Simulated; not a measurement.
# BF+ (doublet): one geometry, many settings at distance B1–F2 = 0.956 Å

Aim: run BF+ (doublet) at one geometry under a spread of methods and options, and see what each costs and gives.

Computed with an electronic-structure code, Gaussian basis. Level: the settings change from run to run.

30 further runs of the same task are left out: 8 for a known fault of the program, 14 that didn't finish, 8 set aside as unsound or not needed. Runs told in other sessions of the task aren't counted.

**1. The system**

The geometry derives from a PBE0/def2-TZVP stationary point (not a proven minimum). One bond is set to the value named and the two fragments are kept rigid.

2 atoms, charge 1, spin multiplicity 2.

Atoms are counted from 1 here; the program's logs count them from 0.

Bond lengths: B1–F2 0.956 Å.

**2. CCSDT(Q) on UHF/6-31G**

Contents of in.yaml:

```yaml
crystal:
  periodic: [false, false, false]
  atoms:
    - {symbol: B, position_ang: [0.000000, 0.000000, 0.000000]}
    - {symbol: F, position_ang: [0.000000, 0.000000, 0.956000]}
basis:
  gaussian: {orbitals: 6-31G}
total_charge: 1
magnetization: {spin_polarized: true, initial_magnetization: 1}
correlation: {method: ccsdt_q, electrons: outside_noble_gas}
scf: {lower_state_search: full}
```

Started as:

```console
> dft run in.yaml --threads 1 --pin off --events-out ev --progress --plain --max-ram 2393MiB
```

What it wrote, cut to the lines that bear on the results:

```text
Functional definition: HF
  name "HF"
  cite "Fock, Z. Phys. 61, 126 (1930) doi:10.1007/BF01340294"
  parent pbe
[...]
342 factors; integrals over basis functions are off by at most 9.6e-8 eV
[...]
mean field -3360.27920105 eV, -123.4879829597 hartree, gradient 1.5e-6 eV, S^2 0.755779; 2 other end points of the search recorded, 0 dependent functions left out
2 core orbitals not correlated: weight in the atoms' cores, before any rotation towards them, 1.000 or more for the frozen orbitals, at most 0.000 for the correlated occupied ones
reference -3360.27920105 eV, -123.4879829597 hartree; 5, 4 occupied and 11, 12 virtual orbitals, 342 factors
second order -3.76822436 eV of doubles, -0.00000000 eV of singles
cycle   1  -3.64189909 eV  change    1.3e-1 eV  update   6.1e-2
[...]
cycle  12  -3.87862377 eV  change   -1.3e-8 eV  update   1.0e-6
perturbative correction -0.00358962 eV, -0.0001319163 hartree
Total energy: -3364.16141445 eV, -123.6306516705 hartree
```

It took 3.7 s on 1 thread of Arm Neoverse N1, shared host.

From the report: ⟨S²⟩ of the determinant 0.756 (pure doublet: 0.75); correlation -3.8822 eV; T1 0.012; largest double amplitude 0.04.

**3. CASSCF(3,7)/6-31G***

Contents of in.yaml:

```yaml
crystal:
  periodic: [false, false, false]
  atoms:
    - {symbol: B, position_ang: [0.000000, 0.000000, 0.000000]}
    - {symbol: F, position_ang: [0.000000, 0.000000, 0.956000]}
basis:
  gaussian: {orbitals: "6-31G*"}
total_charge: 1
magnetization: {spin_polarized: false, initial_magnetization: 1}
correlation: {active_space: {window: {electrons: 3, orbitals: 7}}}
output: {forces: true}
```

Launched as before.

What it wrote:

```text
Functional definition: HF
  name "HF"
  cite "Fock, Z. Phys. 61, 126 (1930) doi:10.1007/BF01340294"
  parent pbe
  exchange = exact_x
  correlation = 0
266 factors; integrals over basis functions are off by at most 4.2e-4 eV
mean field evaluation 1: about -3356.7150 eV, gradient 6.1e1 eV
mean field evaluation 2: about -3356.7259 eV, gradient 6.1e1 eV
mean field evaluation 4: about -3362.6514 eV, gradient 1.3e0 eV
mean field evaluation 8: about -3362.6618 eV, gradient 9.3e-4 eV
mean field -3362.66177629 eV, -123.5755409845 hartree, gradient 8.3e-6 eV, S^2 0.750000; 0 other end points of the search recorded, 0 dependent functions left out
reference -3362.66177629 eV, -123.5755409845 hartree; 7, 6 occupied and 23, 24 virtual orbitals, 266 factors
state -3363.28646135 eV, -123.5984977372 hartree
the calculation of the forces begins
Total energy: -3363.28646135 eV, -123.5984977372 hartree
Atom 0 at     0.000000     0.000000     0.000000 Å, force    -0.000000     0.000000   -49.940015 eV/Å
Atom 1 at     0.000000     0.000000     0.956000 Å, force     0.000000    -0.000000    49.940015 eV/Å
Dipole moment:    -0.000000    -0.000000    -0.451628 e Å
```

Run time: 2.4 s. Hardware: 1 thread of Arm Neoverse N1, shared host.

From the report: 147 determinants; active occupations 1.98, 1.00, 0.01, 0.00, 0.00, 0.00, 0.00.

**4. CCSDT(Q)/B on ROHF/6-31G**

Contents of in.yaml:

```yaml
crystal:
  periodic: [false, false, false]
  atoms:
    - {symbol: B, position_ang: [0.000000, 0.000000, 0.000000]}
    - {symbol: F, position_ang: [0.000000, 0.000000, 0.956000]}
basis:
  gaussian: {orbitals: 6-31G}
total_charge: 1
magnetization: {spin_polarized: false, initial_magnetization: 1}
correlation: {method: ccsdt_q_b, electrons: valence}
scf: {lower_state_search: off}
```

Same command.

What it wrote, cut to the lines that bear on the results:

```text
Functional definition: HF
  name "HF"
  cite "Fock, Z. Phys. 61, 126 (1930) doi:10.1007/BF01340294"
  parent pbe
[...]
342 factors; integrals over basis functions are off by at most 9.6e-8 eV
[...]
mean field -3360.24095272 eV, -123.4865773594 hartree, gradient 1.0e-6 eV, S^2 0.750000; 0 other end points of the search recorded, 0 dependent functions left out
2 core orbitals not correlated: weight in the atoms' cores, before any rotation towards them, 1.000 or more for the frozen orbitals, at most 0.000 for the correlated occupied ones
reference -3360.24095272 eV, -123.4865773594 hartree; 5, 4 occupied and 11, 12 virtual orbitals, 342 factors
second order -3.77240571 eV of doubles, -0.01692447 eV of singles
cycle   1  -3.67368024 eV  change    1.2e-1 eV  update   6.3e-2
[...]
cycle  12  -3.91692536 eV  change   -1.1e-7 eV  update   1.0e-6
perturbative correction -0.00222804 eV, -0.0000818790 hartree
Total energy: -3364.16010613 eV, -123.6306035906 hartree
Checks for a lower state left out: stability, starts, cluster_reference, orbital_swaps, neighbouring_geometries, increment
```

Run time: 4.1 s. Hardware: 1 thread of Arm Neoverse N1, shared host.

From the report: correlation -3.9192 eV; T1 0.016; largest double amplitude 0.04.

**5. CCSDT(Q) on ROHF/6-31G**

Contents of in.yaml:

```yaml
crystal:
  periodic: [false, false, false]
  atoms:
    - {symbol: B, position_ang: [0.000000, 0.000000, 0.000000]}
    - {symbol: F, position_ang: [0.000000, 0.000000, 0.956000]}
basis:
  gaussian: {orbitals: 6-31G, point_charges: [{charge: 1.00, position_ang: [4.494, 0.497, -0.533]}]}
total_charge: 1
magnetization: {spin_polarized: false, initial_magnetization: 1}
correlation: {method: ccsdt_q, electrons: outside_noble_gas}
accuracy: high
scf: {lower_state_search: off}
output: {forces: true}
```

Launched as before.

What it wrote, cut to the lines that bear on the results:

```text
Functional definition: HF
  name "HF"
  cite "Fock, Z. Phys. 61, 126 (1930) doi:10.1007/BF01340294"
  parent pbe
[...]
351 factors; integrals over basis functions are off by at most 3.3e-9 eV
[...]
mean field -3357.08204506 eV, -123.3704896439 hartree, gradient 1.8e-8 eV, S^2 0.750000; 0 other end points of the search recorded, 0 dependent functions left out
2 core orbitals not correlated: weight in the atoms' cores, before any rotation towards them, 1.000 or more for the frozen orbitals, at most 0.000 for the correlated occupied ones
reference -3357.08204506 eV, -123.3704896439 hartree; 5, 4 occupied and 11, 12 virtual orbitals, 351 factors
second order -3.78476558 eV of doubles, -0.01702374 eV of singles
cycle   1  -3.68343750 eV  change    1.2e-1 eV  update   6.3e-2
[...]
cycle  21  -3.92947432 eV  change  -7.8e-10 eV  update  4.2e-10
perturbative correction -0.00219567 eV, -0.0000806896 hartree
[...]
Total energy: -3361.01371506 eV, -123.5149758514 hartree
Atom 0 at     0.000000     0.000000     0.000000 Å, force    -0.549127    -0.060729   -53.753364 eV/Å
Atom 1 at     0.000000     0.000000     0.956000 Å, force    -0.121805    -0.013471    53.858850 eV/Å
Dipole moment:    -0.043193    -0.004777    -0.456875 e Å
Checks for a lower state left out: starts, cluster_reference, orbital_swaps, neighbouring_geometries, increment
```

Wall time 16 s (1 thread of Arm Neoverse N1, shared host).

From the report: correlation -3.9317 eV; T1 0.016; largest double amplitude 0.04.

**6. MRCISD+Q(relaxed)(13,8)/STO-3G**

Contents of in.yaml:

```yaml
crystal:
  periodic: [false, false, false]
  atoms:
    - {symbol: B, position_ang: [0.000000, 0.000000, 0.000000]}
    - {symbol: F, position_ang: [0.000000, 0.000000, 0.956000]}
basis:
  gaussian: {orbitals: STO-3G}
total_charge: 1
magnetization: {spin_polarized: false, initial_magnetization: 1}
correlation: {method: fic_mrcisd_q_relaxed, electrons: all, active_space: {window: {electrons: 13, orbitals: 8}}}
```

Launched as before.

What it wrote, cut to the lines that bear on the results:

```text
Functional definition: HF
  name "HF"
  cite "Fock, Z. Phys. 61, 126 (1930) doi:10.1007/BF01340294"
  parent pbe
[...]
137 factors; integrals over basis functions are off by at most 4.9e-5 eV
[...]
mean field -3316.80791595 eV, -121.8904426979 hartree, gradient 2.2e-6 eV, S^2 0.750000; 0 other end points of the search recorded, 0 dependent functions left out
reference -3316.80791595 eV, -121.8904426979 hartree; 7, 6 occupied and 3, 4 virtual orbitals, 137 factors
state -3317.14602594 eV, -121.9028680110 hartree
contracted CI cycle   1: correlation 0.00000000 eV, 0.0000000000 hartree, residual 9.44e0 eV
contracted CI cycle   2: correlation -1.19374120 eV, -0.0438691800 hartree, residual 1.79e0 eV
contracted CI cycle   3: correlation -1.25458535 eV, -0.0461051611 hartree, residual 7.33e-1 eV
contracted CI cycle   4: correlation -1.26618996 eV, -0.0465316227 hartree, residual 2.95e-1 eV
contracted CI cycle   5: correlation -1.26738321 eV, -0.0465754737 hartree, residual 8.91e-2 eV
contracted CI cycle   6: correlation -1.26746573 eV, -0.0465785064 hartree, residual 2.70e-2 eV
contracted CI cycle   7: correlation -1.26747397 eV, -0.0465788093 hartree, residual 9.63e-3 eV
contracted CI cycle   8: correlation -1.26747499 eV, -0.0465788467 hartree, residual 3.28e-3 eV
contracted CI cycle   9: correlation -1.26747513 eV, -0.0465788518 hartree, residual 1.32e-3 eV
state -3317.14602594 eV, -121.9028680110 hartree; corrected -3318.44549620 eV, -121.9506226621 hartree
Total energy: -3318.44549620 eV, -121.9506226621 hartree
```

Wall time 1.7 s (1 thread of Arm Neoverse N1, shared host).

From the report: 80 determinants; active occupations 2.00, 2.00, 2.00, 2.00, 2.00, 1.99, 1.00, 0.02.

**7. NEVPT2(1,2)/def2-SVP**

Contents of in.yaml:

```yaml
crystal:
  periodic: [false, false, false]
  atoms:
    - {symbol: B, position_ang: [0.000000, 0.000000, 0.000000]}
    - {symbol: F, position_ang: [0.000000, 0.000000, 0.956000]}
basis:
  gaussian: {orbitals: def2-SVP}
total_charge: 1
magnetization: {spin_polarized: false, initial_magnetization: 1}
correlation: {method: sc_nevpt2, electrons: outside_noble_gas, active_space: {window: {electrons: 1, orbitals: 2}, states: [{multiplicity: 2, weights: [1, 1]}], root: 0}}
output: {forces: true}
```

Same command.

What it wrote, cut to the lines that bear on the results:

```text
Functional definition: HF
  name "HF"
  cite "Fock, Z. Phys. 61, 126 (1930) doi:10.1007/BF01340294"
  parent pbe
[...]
470 factors; integrals over basis functions are off by at most 1.9e-7 eV
[...]
a density is far from that of the atoms, so the factors are made again for it
497 factors; integrals over basis functions are off by at most 7.3e-8 eV
[...]
mean field -3359.94416867 eV, -123.4756707468 hartree, gradient 2.6e-6 eV, S^2 0.750000; 1 other end points of the search recorded, 0 dependent functions left out
reference -3359.94416867 eV, -123.4756707468 hartree; 7, 6 occupied and 21, 22 virtual orbitals, 497 factors
state -3359.91274185 eV, -123.4745158324 hartree
state -3351.45083994 eV, -123.1635466728 hartree
state -3359.91274185 eV, -123.4745158324 hartree; corrected -3365.61011452 eV, -123.6838904160 hartree
state -3351.45083994 eV, -123.1635466728 hartree; corrected -3357.12263524 eV, -123.3719813057 hartree
[...]
Total energy: -3365.61011452 eV, -123.6838904160 hartree
Atom 0 at     0.000000     0.000000     0.000000 Å, force     0.000000    -0.000000   -51.285465 eV/Å
Atom 1 at     0.000000     0.000000     0.956000 Å, force    -0.000000     0.000000    51.285465 eV/Å
Dipole moment:     0.000000    -0.000000    -0.414140 e Å
```

Wall time 0.78 s (1 thread of Arm Neoverse N1, shared host).

From the report: 1 determinant; active occupations (of the averaged states) 0.50, 0.50.

**8. CASSCF(3,9)/def2-SVP**

Contents of in.yaml:

```yaml
crystal:
  periodic: [false, false, false]
  atoms:
    - {symbol: B, position_ang: [0.000000, 0.000000, 0.000000]}
    - {symbol: F, position_ang: [0.000000, 0.000000, 0.956000]}
basis:
  gaussian: {orbitals: def2-SVP}
total_charge: 1
magnetization: {spin_polarized: false, initial_magnetization: 1}
correlation: {active_space: {window: {electrons: 3, orbitals: 9}}}
output: {forces: true}
```

Launched as before.

What it wrote:

```text
Functional definition: HF
  name "HF"
  cite "Fock, Z. Phys. 61, 126 (1930) doi:10.1007/BF01340294"
  parent pbe
  exchange = exact_x
  correlation = 0
272 factors; integrals over basis functions are off by at most 1.0e-3 eV
mean field evaluation 1: about -3353.7262 eV, gradient 6.2e1 eV
mean field evaluation 2: about -3353.7330 eV, gradient 6.2e1 eV
mean field evaluation 4: about -3359.9369 eV, gradient 1.3e0 eV
mean field evaluation 8: about -3359.9441 eV, gradient 3.5e-4 eV
mean field -3359.94407336 eV, -123.4756672442 hartree, gradient 2.1e-6 eV, S^2 0.750000; 0 other end points of the search recorded, 0 dependent functions left out
reference -3359.94407336 eV, -123.4756672442 hartree; 7, 6 occupied and 21, 22 virtual orbitals, 272 factors
state -3360.66879193 eV, -123.5023001602 hartree
the calculation of the forces begins
Total energy: -3360.66879193 eV, -123.5023001602 hartree
Atom 0 at     0.000000     0.000000     0.000000 Å, force    -0.000000    -0.000000   -49.496635 eV/Å
Atom 1 at     0.000000     0.000000     0.956000 Å, force     0.000000     0.000000    49.496635 eV/Å
Dipole moment:    -0.000000    -0.000000    -0.451628 e Å
```

Run time: 4.7 s. Hardware: 1 thread of Arm Neoverse N1, shared host.

From the report: 324 determinants; active occupations 1.98, 1.00, 0.01, 0.00, 0.00, 0.00, 0.00, 0.00, 0.00.

**9. CCSDT(Q) on ROHF/6-31G**

Contents of in.yaml:

```yaml
crystal:
  periodic: [false, false, false]
  atoms:
    - {symbol: B, position_ang: [0.000000, 0.000000, 0.000000]}
    - {symbol: F, position_ang: [0.000000, 0.000000, 0.956000]}
basis:
  gaussian: {orbitals: 6-31G}
total_charge: 1
magnetization: {spin_polarized: false, initial_magnetization: 1}
correlation: {method: ccsdt_q, electrons: valence}
output: {forces: true}
```

Launched as before.

What it wrote, cut to the lines that bear on the results:

```text
Functional definition: HF
  name "HF"
  cite "Fock, Z. Phys. 61, 126 (1930) doi:10.1007/BF01340294"
  parent pbe
[...]
342 factors; integrals over basis functions are off by at most 9.6e-8 eV
[...]
mean field -3360.24095272 eV, -123.4865773594 hartree, gradient 1.0e-6 eV, S^2 0.750000; 0 other end points of the search recorded, 0 dependent functions left out
2 core orbitals not correlated: weight in the atoms' cores, before any rotation towards them, 1.000 or more for the frozen orbitals, at most 0.000 for the correlated occupied ones
reference -3360.24095272 eV, -123.4865773594 hartree; 5, 4 occupied and 11, 12 virtual orbitals, 342 factors
second order -3.77240571 eV of doubles, -0.01692447 eV of singles
cycle   1  -3.67368024 eV  change    1.2e-1 eV  update   6.3e-2
[...]
cycle  12  -3.91692537 eV  change   -1.0e-7 eV  update   1.0e-6
perturbative correction -0.00222804 eV, -0.0000818790 hartree
[...]
Total energy: -3364.16010614 eV, -123.6306035909 hartree
Atom 0 at     0.000000     0.000000     0.000000 Å, force    -0.000000    -0.000000   -53.907165 eV/Å
Atom 1 at     0.000000     0.000000     0.956000 Å, force     0.000000     0.000000    53.907165 eV/Å
Dipole moment:    -0.000000    -0.000000    -0.464358 e Å
```

It took 14 s on 1 thread of Arm Neoverse N1, shared host.

From the report: correlation -3.9192 eV; T1 0.016; largest double amplitude 0.04.

**10. BCCD(T)/6-31G**

Contents of in.yaml:

```yaml
crystal:
  periodic: [false, false, false]
  atoms:
    - {symbol: B, position_ang: [0.000000, 0.000000, 0.000000]}
    - {symbol: F, position_ang: [0.000000, 0.000000, 0.956000]}
basis:
  gaussian: {orbitals: 6-31G}
total_charge: 1
magnetization: {spin_polarized: true, initial_magnetization: 1}
hamiltonian: {xc: {name: PBE}}
correlation: {method: bccd_t, electrons: all}
scf: {lower_state_search: full}
output: {forces: true}
```

Same command.

What it wrote, cut to the lines that bear on the results:

```text
Functional definition: PBE
  name "PBE"
  cite "Perdew, Burke & Ernzerhof, Phys. Rev. Lett. 77, 3865 (1996) doi:10.1103/PhysRevLett.77.3865"
  parent pbe
[...]
202 factors; integrals over basis functions are off by at most 8.8e-5 eV
[...]
a density is far from that of the atoms, so the factors are made again for it
218 factors; integrals over basis functions are off by at most 5.7e-5 eV
[...]
mean field -3370.63574746 eV, -123.8685790200 hartree, gradient 4.7e-7 eV, S^2 0.753164; 3 other end points of the search recorded, 0 dependent functions left out
reference -3359.98418115 eV, -123.4771411780 hartree; 7, 6 occupied and 11, 12 virtual orbitals, 218 factors
second order -4.08808674 eV of doubles, -0.26327049 eV of singles
cycle   1  -3.95059087 eV  change    3.9e-1 eV  update   6.8e-2
[...]
cycle   9  -4.12779995 eV  change   -6.4e-8 eV  update   4.8e-6
perturbative correction -0.09985323 eV, -0.0036695384 hartree
[...]
Total energy: -3364.21183432 eV, -123.6325045666 hartree
Atom 0 at     0.000000     0.000000     0.000000 Å, force     0.000000     0.000000   -53.872076 eV/Å
Atom 1 at     0.000000     0.000000     0.956000 Å, force     0.000000    -0.000000    53.872076 eV/Å
Dipole moment:     0.000000    -0.000000    -0.464831 e Å
```

It took 2.8 s on 1 thread of Arm Neoverse N1, shared host.

From the report: ⟨S²⟩ of the determinant 0.753 (pure doublet: 0.75); correlation -4.2277 eV; largest double amplitude 0.04.

**11. All runs side by side**

Where basis and cores are those of an earlier FCI/6-31G run (-3364.1606 eV), and the records show the same count of frozen orbitals and kind of state, the miss against it is given; a blank cell means that this couldn't be shown.

```tsv
level	correlated	functions	energy (eV)	from FCI (meV)	time
CCSDT(Q) on UHF/6-31G	outside noble gas	18	-3364.1614	-0.8	3.7 s
CASSCF(3,7)/6-31G*		30	-3363.2865		2.4 s
CCSDT(Q)/B on ROHF/6-31G	valence	18	-3364.1601	0.5	4.1 s
CCSDT(Q) on ROHF/6-31G (beside a point charge)	outside noble gas	18	-3361.0137		16 s
MRCISD+Q(relaxed)(13,8)/STO-3G	all	10	-3318.4455		1.7 s
NEVPT2(1,2)/def2-SVP (lowest root of an average)	outside noble gas	28	-3365.6101		0.78 s
CASSCF(3,9)/def2-SVP		28	-3360.6688		4.7 s
CCSDT(Q) on ROHF/6-31G	valence	18	-3364.1601	0.5	14 s
BCCD(T)/6-31G (on PBE orbitals)	all	18	-3364.2118		2.8 s
```

**12. Summary of results**

| quantity | value |
| --- | --- |
| runs | 9 |
| quickest | NEVPT2(1,2)/def2-SVP (lowest root of an average), 0.78 s |
| slowest | CCSDT(Q) on ROHF/6-31G (beside a point charge), 16 s |

What this shows: Total energies in different bases, with other cores or another treatment of relativity can't be set against each other. CCSDT(Q) on ROHF/6-31G (beside a point charge) took 21 times as long as NEVPT2(1,2)/def2-SVP (lowest root of an average); the jobs differ in more than the method. Among the correlated runs with a miss given, it spans -1 to +0 meV.
